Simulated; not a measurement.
# Computed properties of Ag

Ag:
```
CELL_PARAMETERS angstrom
      0.00000     2.05223     2.05223
      2.05223     0.00000     2.05223
      2.05223     2.05223     0.00000
ATOMIC_POSITIONS crystal
  Ag 0.00000 0.00000 0.00000
```

Space group Fm-3m (No. 225), fcc (Cu type); conventional cell a = 4.104 Å, b = 4.104 Å, c = 4.104 Å, α = 90.00°, β = 90.00°, γ = 90.00°.

Method: the unnamed program at the r²SCAN level (PAW). Structure relaxed to zero pressure with the same functional. Other levels are named where they apply.

Cell and energy:

Volume per atom: 17.29 Å³
Density: 10.36 g/cm³

Electronic structure:

- Electronic character = metallic (no gap)
- Density of states at the Fermi level = 0.26 states/eV per atom (mean over ±0.08 eV)
- Gap with spin–orbit coupling = none (metallic)

Mechanics:

- Bulk modulus (Birch–Murnaghan fit) = 102 GPa
- Pressure derivative B′ = 5.8
- Elastic constants (relaxed ions, GPa) = C11 = 122, C12 = 93.1, C44 = 42.1
- Mechanical stability = stable (all eigenvalues of C positive)
- Hill bulk and shear moduli = 103 and 27.6 GPa
- Young's modulus = 76.1 GPa
- Poisson's ratio = 0.38
- Debye temperature from the elastic constants = 212 K

Measured values beside these (the calculation is for a static lattice, so differences also hold thermal and zero-point effects unless the basis says static lattice):

```tsv
quantity	measured	r²SCAN	basis and source
a (Å)	4.062	4.104	static lattice; 0 K; static lattice: zero-point anharmonic expansion removed; as given in Daniel Mejia-Rodriguez, S. B. Trickey, Physical review. B. (2018), arXiv:1807.09216
B₀ (GPa)	110	102	static lattice; 0 K; corrected for temperature and zero-point phonon effects; as given in H. Levämäki, M. P. J. Punkkinen, K. Kokko et al., Physical Review B (2014), arXiv:1402.3671
C11 (GPa)	131	122	0 K or low temperature; 0 K; low-temperature values given for 0 K; zero-point effects included; as given in Changle Li, Song Lu, Levente Vitos, Scripta Materialia (2021), arXiv:2102.01972
C12 (GPa)	97.3	93.1	0 K or low temperature; 0 K; low-temperature values given for 0 K; zero-point effects included; as given in Changle Li, Song Lu, Levente Vitos, Scripta Materialia (2021), arXiv:2102.01972
C44 (GPa)	51.1	42.1	0 K or low temperature; 0 K; low-temperature values given for 0 K; zero-point effects included; as given in Changle Li, Song Lu, Levente Vitos, Scripta Materialia (2021), arXiv:2102.01972
```

The r²SCAN relaxation kept the symmetry of its start. The run is not spin-polarised. As this level gives no gap, shear constants depend on the k-mesh and smearing (Fermi–Dirac, 0.1 eV here). Scalar-relativistic: spin–orbit coupling is off unless named, which matters more the heavier the elements.

Potentials: the later of the program's two PAW sets.
